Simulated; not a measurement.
Results of r²SCANh (PAW) for rock-salt ScN.

Numerical settings: plane-wave cutoff 520 eV, 10×10×10 k mesh, Fermi–Dirac smearing 0.01 eV, scalar-relativistic PAW data made under PBE.

Response to compression and expansion:

```csv
V (Å³/atom),P (GPa),direct gap at Γ (eV),smallest gap on the k mesh (eV)
10.770,12.35,3.644,0.800
11.054,5.76,3.606,0.856
11.188,2.91,3.587,0.880
11.337,-0.05,3.566,0.906
11.620,-5.17,3.525,0.951
11.904,-9.67,3.483,0.991
```

The fundamental gap (0.91 eV at the equilibrium volume, on the SCF mesh) lies elsewhere than Γ–Γ.

Measured, for comparison: band gap 0.9 ± 0.1 eV (temperature not stated, not corrected to a static lattice, indirect Γ-X, our sources range from 0.90 to 1.30; as tabulated in Qteish et al. (2006), arXiv:cond-mat/0611435).
